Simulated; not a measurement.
**AlBH₂ (singlet): wave-function methods side by side at distance B1–H3 = 1.350 Å, cc-pVDZ**

How much of the correlation energy of AlBH₂ (singlet) does each wave-function method recover here?

Computed with an electronic-structure code, Gaussian basis. Level: cc-pVDZ, core rule «outside noble gas», up to 6 orbitals frozen.

The runs, in order: UHF; CCSD(T) on RHF; CCSD(T) on UHF; BCCD(T) on RHF; CISD; CCSDT(Q) on RHF; CCSDT(Q) on UHF; CASSCF and MRCISD+Q, 2 electrons in 2 orbitals; CASSCF and NEVPT2, 2 electrons in 2 orbitals; CASSCF and MRCISD+Q, 8 electrons in 10 orbitals; CASSCF and NEVPT2, 8 electrons in 10 orbitals.

12 further runs of the same task are left out: 7 that didn't finish, 5 set aside as unsound or not needed.

## (1) What is computed

The geometry derives from a PBE0/def2-TZVP stationary point (not a proven minimum). One bond is set to the value named and the two fragments are kept rigid.

4 atoms, charge 0, spin multiplicity 1.

Atoms are counted from 1 here; the program's logs count them from 0.

Bond lengths: B1–Al2 2.240 Å, B1–H3 1.350 Å, B1–H4 1.206 Å. Angles: Al2–B1–H3 123.6°, Al2–B1–H4 123.6°, H3–B1–H4 112.9°.

In the tables R marks a restricted determinant and U an unrestricted one; 'valence' is the active space of 8 electrons in 10 orbitals; 'pair' is the active space of 2 electrons in 2 orbitals; energies count from the table's Hartree-Fock row.

## (2) UHF

File in.yaml:

```yaml
crystal:
  periodic: [false, false, false]
  atoms:
    - {symbol: B, position_ang: [0.000000, -0.003039, 1.482770]}
    - {symbol: Al, position_ang: [0.000000, -0.003039, -0.757681]}
    - {symbol: H, position_ang: [0.000000, 1.121957, 2.229016]}
    - {symbol: H, position_ang: [0.000000, -1.008019, 2.149406]}
basis:
  gaussian: {orbitals: cc-pVDZ}
magnetization: {spin_polarized: true, initial_magnetization: 0}
hamiltonian: {xc: hf}
output: {orbitals: {seedname: orbitals}}
```

Started as:

```bash
$ dft run in.yaml --threads 1 --pin off --events-out ev --progress --plain --max-ram 2393MiB
```

The log of the run:

```text
Functional definition: HF
  name "HF"
  cite "Fock, Z. Phys. 61, 126 (1930) doi:10.1007/BF01340294"
  parent pbe
  exchange = exact_x
  correlation = 0
400 factors; integrals over basis functions are off by at most 1.1e-3 eV
mean field evaluation 1: about -7283.0406 eV, gradient 7.3e0 eV
mean field evaluation 2: about -7283.0541 eV, gradient 7.4e0 eV
mean field evaluation 4: about -7283.7903 eV, gradient 5.4e-1 eV
mean field evaluation 8: about -7283.7964 eV, gradient 2.9e-4 eV
mean field evaluation 16: about -7283.8155 eV, gradient 3.1e-1 eV
mean field evaluation 32: about -7283.9027 eV, gradient 6.0e-1 eV
mean field evaluation 64: about -7283.8641 eV, gradient 3.5e-1 eV
mean field evaluation 96: about -7280.9803 eV, gradient 6.5e0 eV
mean field evaluation 128: about -7283.7756 eV, gradient 4.3e-1 eV
mean field evaluation 160: about -7279.0033 eV, gradient 1.0e1 eV
mean field evaluation 192: about -7283.7964 eV, gradient 2.2e-5 eV
mean field -7283.97030729 eV, -267.6809715405 hartree, gradient 2.1e-5 eV, S^2 0.639861; 11 other end points of the search recorded, 0 dependent functions left out
reference -7283.97030729 eV, -267.6809715405 hartree; 10, 10 occupied and 32, 32 virtual orbitals, 400 factors
Total energy: -7283.97030729 eV, -267.6809715405 hartree
```

Run time: 1.1 s. Hardware: 1 thread of Arm Neoverse V1, shared host.

From the report: ⟨S²⟩ of the determinant 0.640 (pure singlet: 0.00). The determinant is far from a pure spin state, so its energy mixes those of several spin states (harmless only where they are near-degenerate, as at dissociation).

The unrestricted solution breaks the spin symmetry, so the restricted determinant is unstable here.

## (3) CCSD(T) on RHF

Edit in.yaml of step 2 so:

```diff
@@ -9,4 +9,3 @@
   gaussian: {orbitals: cc-pVDZ}
-magnetization: {spin_polarized: true, initial_magnetization: 0}
-hamiltonian: {xc: hf}
-output: {orbitals: {seedname: orbitals}}
+magnetization: {spin_polarized: false}
+correlation: {method: ccsd_t, electrons: outside_noble_gas}
```

The command is unchanged.

The log of the run, cut to the lines that bear on the results:

```text
Functional definition: HF
  name "HF"
  cite "Fock, Z. Phys. 61, 126 (1930) doi:10.1007/BF01340294"
  parent pbe
[...]
400 factors; integrals over basis functions are off by at most 1.1e-3 eV
[...]
mean field -7283.79638027 eV, -267.6745798404 hartree, gradient 1.0e-6 eV, S^2 0.000000; 4 other end points of the search recorded, 0 dependent functions left out; unrestricted orbitals would lower it
determinant -7283.79638027 eV, -267.6745798404 hartree, with singles and doubles -7288.26558688 eV, -267.8388201540 hartree
determinant -7280.17874371 eV, -267.5416341490 hartree, with singles and doubles -7285.34767048 eV, -267.7315887042 hartree
6 core orbitals not correlated: weight in the atoms' cores, before any rotation towards them, 1.000 or more for the frozen orbitals, at most 0.000 for the correlated occupied ones
reference -7283.79638027 eV, -267.6745798404 hartree; 4, 4 occupied and 32, 32 virtual orbitals, 400 factors
second order -3.42540968 eV of doubles, -0.00000000 eV of singles
cycle   1  -4.46923629 eV  change   -3.0e-5 eV  update   1.1e-3
[...]
cycle   7  -4.46949845 eV  change   -4.5e-6 eV  update   2.4e-6
perturbative correction -0.10363199 eV, -0.0038084054 hartree
Total energy: -7288.36951071 eV, -267.8426392842 hartree
```

Run time: 0.63 s. Hardware: 1 thread of Arm Neoverse V1, shared host.

From the report: correlation -4.5731 eV; T1 0.013; largest double amplitude 0.09.

## (4) CCSD(T) on UHF

Edit in.yaml of step 3 so:

```diff
@@ -9,3 +9,3 @@
   gaussian: {orbitals: cc-pVDZ}
-magnetization: {spin_polarized: false}
+magnetization: {spin_polarized: true, initial_magnetization: 0}
 correlation: {method: ccsd_t, electrons: outside_noble_gas}
```

Launched as before.

The log of the run, cut to the lines that bear on the results:

```text
Functional definition: HF
  name "HF"
  cite "Fock, Z. Phys. 61, 126 (1930) doi:10.1007/BF01340294"
  parent pbe
[...]
400 factors; integrals over basis functions are off by at most 1.1e-3 eV
[...]
mean field -7283.97030729 eV, -267.6809715405 hartree, gradient 7.0e-6 eV, S^2 0.639861; 16 other end points of the search recorded, 0 dependent functions left out
determinant -7283.97030729 eV, -267.6809715405 hartree, with singles and doubles -7288.18162912 eV, -267.8357347631 hartree
determinant -7283.19139625 eV, -267.6523470877 hartree, with singles and doubles -7287.37112875 eV, -267.8059494239 hartree
determinant -7282.23926641 eV, -267.6173569617 hartree, with singles and doubles -7286.29227129 eV, -267.7663021436 hartree
determinant -7281.10810207 eV, -267.5757874388 hartree, with singles and doubles -7285.01325323 eV, -267.7192990969 hartree
determinant -7283.79638027 eV, -267.6745798404 hartree, with singles and doubles -7288.26565419 eV, -267.8388226277 hartree
6 core orbitals not correlated: weight in the atoms' cores, before any rotation towards them, 1.000 or more for the frozen orbitals, at most 0.000 for the correlated occupied ones
reference -7283.97030729 eV, -267.6809715405 hartree; 4, 4 occupied and 32, 32 virtual orbitals, 400 factors
second order -3.12200212 eV of doubles, -0.00000000 eV of singles
cycle   1  -4.21580760 eV  change   -4.5e-3 eV  update   1.3e-2
[...]
cycle  13  -4.27894848 eV  change    1.3e-6 eV  update   5.3e-6
perturbative correction -0.10764306 eV, -0.0039558096 hartree
Total energy: -7288.35689884 eV, -267.8421758065 hartree
```

Wall time 2.9 s (1 thread of Arm Neoverse V1, shared host).

From the report: ⟨S²⟩ of the determinant 0.640 (pure singlet: 0.00); correlation -4.3866 eV; T1 0.118; largest double amplitude 0.10. The determinant is far from a pure spin state, so its energy mixes those of several spin states (harmless only where they are near-degenerate, as at dissociation).

## (5) BCCD(T) on RHF

Edit in.yaml of step 4 so:

```diff
@@ -9,3 +9,3 @@
   gaussian: {orbitals: cc-pVDZ}
-magnetization: {spin_polarized: true, initial_magnetization: 0}
-correlation: {method: ccsd_t, electrons: outside_noble_gas}
+magnetization: {spin_polarized: false}
+correlation: {method: bccd_t, electrons: outside_noble_gas}
```

Same command.

The log of the run, cut to the lines that bear on the results:

```text
Functional definition: HF
  name "HF"
  cite "Fock, Z. Phys. 61, 126 (1930) doi:10.1007/BF01340294"
  parent pbe
[...]
400 factors; integrals over basis functions are off by at most 1.1e-3 eV
[...]
mean field -7283.79638027 eV, -267.6745798404 hartree, gradient 1.0e-6 eV, S^2 0.000000; 4 other end points of the search recorded, 0 dependent functions left out; unrestricted orbitals would lower it
determinant -7283.79638027 eV, -267.6745798404 hartree, with singles and doubles -7288.26558688 eV, -267.8388201540 hartree
determinant -7280.17874371 eV, -267.5416341490 hartree, with singles and doubles -7285.34767048 eV, -267.7315887042 hartree
6 core orbitals not correlated: weight in the atoms' cores, before any rotation towards them, 1.000 or more for the frozen orbitals, at most 0.000 for the correlated occupied ones
reference -7283.79638027 eV, -267.6745798404 hartree; 4, 4 occupied and 32, 32 virtual orbitals, 400 factors
second order -3.42540968 eV of doubles, -0.00000000 eV of singles
cycle   1  -4.46752620 eV  change    1.7e-3 eV  update   3.1e-3
[...]
cycle   8  -4.46679488 eV  change   -7.8e-6 eV  update   4.1e-6
perturbative correction -0.10654376 eV, -0.0039154110 hartree
Total energy: -7288.36971891 eV, -267.8426469355 hartree
```

Run time: 0.69 s. Hardware: 1 thread of Arm Neoverse V1, shared host.

From the report: correlation -4.5733 eV; largest double amplitude 0.09.

## (6) CISD

Edit in.yaml of step 5 so:

```diff
@@ -9,3 +9,2 @@
   gaussian: {orbitals: cc-pVDZ}
-magnetization: {spin_polarized: false}
-correlation: {method: bccd_t, electrons: outside_noble_gas}
+correlation: {active_space: {ras: {orbitals: [4, 0, 32], electrons: 8, max_holes: 2, max_particles: 2}, fixed_orbitals: true}}
```

The command is unchanged.

The log of the run:

```text
Functional definition: HF
  name "HF"
  cite "Fock, Z. Phys. 61, 126 (1930) doi:10.1007/BF01340294"
  parent pbe
  exchange = exact_x
  correlation = 0
400 factors; integrals over basis functions are off by at most 1.1e-3 eV
mean field evaluation 1: about -7283.0551 eV, gradient 1.0e1 eV
mean field evaluation 2: about -7283.0553 eV, gradient 1.0e1 eV
mean field evaluation 4: about -7283.7913 eV, gradient 7.7e-1 eV
mean field evaluation 8: about -7283.7964 eV, gradient 3.1e-4 eV
mean field evaluation 16: about -7280.1806 eV, gradient 1.5e-2 eV
mean field evaluation 32: about -7280.1787 eV, gradient 2.7e-2 eV
mean field -7283.79638027 eV, -267.6745798404 hartree, gradient 1.0e-6 eV, S^2 0.000000; 4 other end points of the search recorded, 0 dependent functions left out
reference -7283.79638027 eV, -267.6745798404 hartree; 10, 10 occupied and 32, 32 virtual orbitals, 400 factors
state -7287.92070361 eV, -267.8261459277 hartree
Total energy: -7287.92070361 eV, -267.8261459277 hartree
```

It took 0.72 s on 1 thread of Arm Neoverse V1, shared host.

From the report: 12,833 determinants.

## (7) CCSDT(Q) on RHF

Edit in.yaml of step 6 so:

```diff
@@ -9,2 +9,3 @@
   gaussian: {orbitals: cc-pVDZ}
-correlation: {active_space: {ras: {orbitals: [4, 0, 32], electrons: 8, max_holes: 2, max_particles: 2}, fixed_orbitals: true}}
+magnetization: {spin_polarized: false}
+correlation: {method: ccsdt_q, electrons: outside_noble_gas}
```

Same command.

The log of the run, cut to the lines that bear on the results:

```text
Functional definition: HF
  name "HF"
  cite "Fock, Z. Phys. 61, 126 (1930) doi:10.1007/BF01340294"
  parent pbe
[...]
777 factors; integrals over basis functions are off by at most 1.8e-7 eV
[...]
mean field -7283.79638644 eV, -267.6745800672 hartree, gradient 1.4e-6 eV, S^2 0.000000; 4 other end points of the search recorded, 0 dependent functions left out; unrestricted orbitals would lower it
determinant -7283.79638644 eV, -267.6745800672 hartree, with singles and doubles -7288.26559635 eV, -267.8388205018 hartree
determinant -7280.17875306 eV, -267.5416344925 hartree, with singles and doubles -7285.34766816 eV, -267.7315886190 hartree
6 core orbitals not correlated: weight in the atoms' cores, before any rotation towards them, 1.000 or more for the frozen orbitals, at most 0.000 for the correlated occupied ones
reference -7283.79638644 eV, -267.6745800672 hartree; 4, 4 occupied and 32, 32 virtual orbitals, 777 factors
second order -3.42544658 eV of doubles, -0.00000000 eV of singles
cycle   1  -4.13683432 eV  change   -7.1e-1 eV  update   8.4e-2
[...]
cycle  18  -4.59813528 eV  change    4.3e-7 eV  update   6.5e-7
perturbative correction -0.00548500 eV, -0.0002015701 hartree
Total energy: -7288.40000673 eV, -267.8437599922 hartree
```

Run time: 3 s. Hardware: 1 thread of Arm Neoverse V1, shared host.

From the report: correlation -4.6036 eV; T1 0.013; largest double amplitude 0.10.

## (8) CCSDT(Q) on UHF

Edit in.yaml of step 7 so:

```diff
@@ -9,3 +9,3 @@
   gaussian: {orbitals: cc-pVDZ}
-magnetization: {spin_polarized: false}
+magnetization: {spin_polarized: true, initial_magnetization: 0}
 correlation: {method: ccsdt_q, electrons: outside_noble_gas}
```

Same command.

The log of the run, cut to the lines that bear on the results:

```text
Functional definition: HF
  name "HF"
  cite "Fock, Z. Phys. 61, 126 (1930) doi:10.1007/BF01340294"
  parent pbe
[...]
777 factors; integrals over basis functions are off by at most 1.8e-7 eV
[...]
mean field -7283.97031875 eV, -267.6809719617 hartree, gradient 6.3e-6 eV, S^2 0.639867; 16 other end points of the search recorded, 0 dependent functions left out
determinant -7283.97031875 eV, -267.6809719617 hartree, with singles and doubles -7288.18163578 eV, -267.8357350081 hartree
determinant -7283.19141091 eV, -267.6523476266 hartree, with singles and doubles -7287.37113550 eV, -267.8059496722 hartree
determinant -7282.23927687 eV, -267.6173573459 hartree, with singles and doubles -7286.29227684 eV, -267.7663023474 hartree
determinant -7281.10812396 eV, -267.5757882434 hartree, with singles and doubles -7285.01342127 eV, -267.7193052722 hartree
determinant -7283.79638644 eV, -267.6745800672 hartree, with singles and doubles -7288.26566402 eV, -267.8388229887 hartree
6 core orbitals not correlated: weight in the atoms' cores, before any rotation towards them, 1.000 or more for the frozen orbitals, at most 0.000 for the correlated occupied ones
reference -7283.97031875 eV, -267.6809719617 hartree; 4, 4 occupied and 32, 32 virtual orbitals, 777 factors
second order -3.12202500 eV of doubles, -0.00000000 eV of singles
cycle   1  -3.77678762 eV  change   -6.5e-1 eV  update   8.4e-2
[...]
cycle  29  -4.42198488 eV  change   -2.3e-7 eV  update   1.5e-7
perturbative correction -0.00669740 eV, -0.0002461249 hartree
Total energy: -7288.39900103 eV, -267.8437230335 hartree
```

It took 21 s on 1 thread of Arm Neoverse V1, shared host.

From the report: ⟨S²⟩ of the determinant 0.640 (pure singlet: 0.00); correlation -4.4287 eV; T1 0.137; largest double amplitude 0.13. The determinant is far from a pure spin state, so its energy mixes those of several spin states (harmless only where they are near-degenerate, as at dissociation).

## (9) CASSCF and MRCISD+Q, 2 electrons in 2 orbitals

Edit in.yaml of step 8 so:

```diff
@@ -9,3 +9,2 @@
   gaussian: {orbitals: cc-pVDZ}
-magnetization: {spin_polarized: true, initial_magnetization: 0}
-correlation: {method: ccsdt_q, electrons: outside_noble_gas}
+correlation: {method: fic_mrcisd_q, electrons: outside_noble_gas, active_space: {window: {electrons: 2, orbitals: 2}}}
```

Launched as before.

The log of the run:

```text
Functional definition: HF
  name "HF"
  cite "Fock, Z. Phys. 61, 126 (1930) doi:10.1007/BF01340294"
  parent pbe
  exchange = exact_x
  correlation = 0
400 factors; integrals over basis functions are off by at most 1.1e-3 eV
mean field evaluation 1: about -7283.0551 eV, gradient 1.0e1 eV
mean field evaluation 2: about -7283.0553 eV, gradient 1.0e1 eV
mean field evaluation 4: about -7283.7913 eV, gradient 7.7e-1 eV
mean field evaluation 8: about -7283.7964 eV, gradient 3.1e-4 eV
mean field evaluation 16: about -7280.1806 eV, gradient 1.5e-2 eV
mean field evaluation 32: about -7280.1787 eV, gradient 2.7e-2 eV
mean field -7283.79638027 eV, -267.6745798404 hartree, gradient 1.0e-6 eV, S^2 0.000000; 4 other end points of the search recorded, 0 dependent functions left out; unrestricted orbitals would lower it
reference -7283.79638027 eV, -267.6745798404 hartree; 10, 10 occupied and 32, 32 virtual orbitals, 400 factors
state -7284.27056067 eV, -267.6920056485 hartree
contracted CI cycle   1: correlation 0.00000000 eV, 0.0000000000 hartree, residual 1.38e1 eV
contracted CI cycle   2: correlation -3.59504888 eV, -0.1321156095 hartree, residual 2.20e0 eV
contracted CI cycle   3: correlation -3.72192794 eV, -0.1367783289 hartree, residual 7.26e-1 eV
contracted CI cycle   4: correlation -3.73768740 eV, -0.1373574785 hartree, residual 3.01e-1 eV
contracted CI cycle   5: correlation -3.74034015 eV, -0.1374549654 hartree, residual 1.27e-1 eV
contracted CI cycle   6: correlation -3.74082885 eV, -0.1374729245 hartree, residual 5.91e-2 eV
contracted CI cycle   7: correlation -3.74093395 eV, -0.1374767871 hartree, residual 2.57e-2 eV
contracted CI cycle   8: correlation -3.74095069 eV, -0.1374774022 hartree, residual 9.80e-3 eV
contracted CI cycle   9: correlation -3.74095309 eV, -0.1374774904 hartree, residual 3.93e-3 eV
contracted CI cycle  10: correlation -3.74095356 eV, -0.1374775077 hartree, residual 1.98e-3 eV
contracted CI cycle  11: correlation -3.74095369 eV, -0.1374775124 hartree, residual 9.71e-4 eV
state -7284.27056067 eV, -267.6920056485 hartree; corrected -7288.37917275 eV, -267.8429943577 hartree
state -7284.23404062 eV, -267.6906635615 hartree
contracted CI cycle   1: correlation 0.00000000 eV, 0.0000000000 hartree, residual 1.33e1 eV
contracted CI cycle   2: correlation -3.62044165 eV, -0.1330487767 hartree, residual 2.33e0 eV
contracted CI cycle   3: correlation -3.74504283 eV, -0.1376277856 hartree, residual 6.95e-1 eV
contracted CI cycle   4: correlation -3.75681938 eV, -0.1380605656 hartree, residual 2.23e-1 eV
contracted CI cycle   5: correlation -3.75813189 eV, -0.1381087995 hartree, residual 9.26e-2 eV
contracted CI cycle   6: correlation -3.75838092 eV, -0.1381179513 hartree, residual 4.87e-2 eV
contracted CI cycle   7: correlation -3.75845679 eV, -0.1381207395 hartree, residual 2.45e-2 eV
contracted CI cycle   8: correlation -3.75847373 eV, -0.1381213620 hartree, residual 1.09e-2 eV
contracted CI cycle   9: correlation -3.75847664 eV, -0.1381214690 hartree, residual 4.67e-3 eV
contracted CI cycle  10: correlation -3.75847720 eV, -0.1381214896 hartree, residual 2.11e-3 eV
contracted CI cycle  11: correlation -3.75847732 eV, -0.1381214939 hartree, residual 9.28e-4 eV
state -7284.23404062 eV, -267.6906635615 hartree; corrected -7288.41225194 eV, -267.8442099954 hartree
state -7284.23404062 eV, -267.6906635615 hartree; corrected -7288.41225194 eV, -267.8442099954 hartree
WARN: the results are in doubt because another end's mean lies 0.037 eV lower, and its corrected mean 0.033 eV higher
Total energy: -7288.41225194 eV, -267.8442099954 hartree
In doubt: another end's mean lies 0.037 eV lower, and its corrected mean 0.033 eV higher
```

Wall time 1.7 s (1 thread of Arm Neoverse V1, shared host).

From the report: 4 determinants; active occupations 1.98, 0.02. The program marks this result as in doubt; its last lines say why.

## (10) CASSCF and NEVPT2, 2 electrons in 2 orbitals

Edit in.yaml of step 9 so:

```diff
@@ -9,2 +9,2 @@
   gaussian: {orbitals: cc-pVDZ}
-correlation: {method: fic_mrcisd_q, electrons: outside_noble_gas, active_space: {window: {electrons: 2, orbitals: 2}}}
+correlation: {method: sc_nevpt2, electrons: outside_noble_gas, active_space: {window: {electrons: 2, orbitals: 2}}}
```

Same command.

The log of the run, cut to the lines that bear on the results:

```text
Functional definition: HF
  name "HF"
  cite "Fock, Z. Phys. 61, 126 (1930) doi:10.1007/BF01340294"
  parent pbe
[...]
400 factors; integrals over basis functions are off by at most 1.1e-3 eV
[...]
mean field -7283.79638027 eV, -267.6745798404 hartree, gradient 1.0e-6 eV, S^2 0.000000; 4 other end points of the search recorded, 0 dependent functions left out; unrestricted orbitals would lower it
reference -7283.79638027 eV, -267.6745798404 hartree; 10, 10 occupied and 32, 32 virtual orbitals, 400 factors
state -7284.27056067 eV, -267.6920056485 hartree
state -7284.27056067 eV, -267.6920056485 hartree; corrected -7287.26226490 eV, -267.8019487514 hartree
state -7284.23404062 eV, -267.6906635615 hartree
state -7284.23404062 eV, -267.6906635615 hartree; corrected -7287.23052374 eV, -267.8007822852 hartree
state -7284.27056067 eV, -267.6920056485 hartree; corrected -7287.26226490 eV, -267.8019487514 hartree
[...]
Total energy: -7287.26226490 eV, -267.8019487514 hartree
```

It took 1.3 s on 1 thread of Arm Neoverse V1, shared host.

From the report: 2 determinants; active occupations 1.91, 0.09.

(Part 1 of 2 ends here.)
